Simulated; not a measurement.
In DFT-PBEsol with PAW potentials, BeTe in the zinc blende structure (F-43m) relaxes to a = 5.605 Å. Be has 4 nearest neighbours from 2.43 Å (tetrahedral); Te has 4 nearest neighbours from 2.43 Å (tetrahedral). Its formation energy from the elements is -0.35 eV/atom, with no fitted shifts.

The Kohn–Sham gap is 1.84 eV (indirect). The valence maximum lies at Γ and the conduction minimum at X (3 equivalent valleys). HSE06 on the same cell gives 2.62 eV. The electron mass is 0.25, 0.25, 1.4 mₑ (principal values).

An equation-of-state fit gives a bulk modulus of 60.3 GPa. The relaxed-ion elastic constants in GPa are C11 = 100, C12 = 40.4, C44 = 50.5. The elastic constants imply a Debye temperature near 332 K.

Measured, for comparison: gap (eV) 2.80 [temperature not stated; as given in arXiv:1807.05623] against 1.84 (no spin–orbit coupling); HSE06 2.62; a (Å) 5.626 [temperature not stated; as given in Fabio Bernardini, Maria Peressi, Vincenzo Fiorentini, Physical review. B, Condensed matter (2000), arXiv:cond-mat/0007180] against 5.605; B₀ (GPa) 67.0 [room temperature; as given in arXiv:2303.01780] against 60.3. The calculation is for a static lattice.

Symmetry was held in the PBEsol relaxation. The volume moved by 26 % from the start of the relaxation. The references are the lowest solids computed at this level, not always the standard phases. Spin–orbit coupling is left out wherever it is not named.

Potentials: the later of the program's two PAW sets.
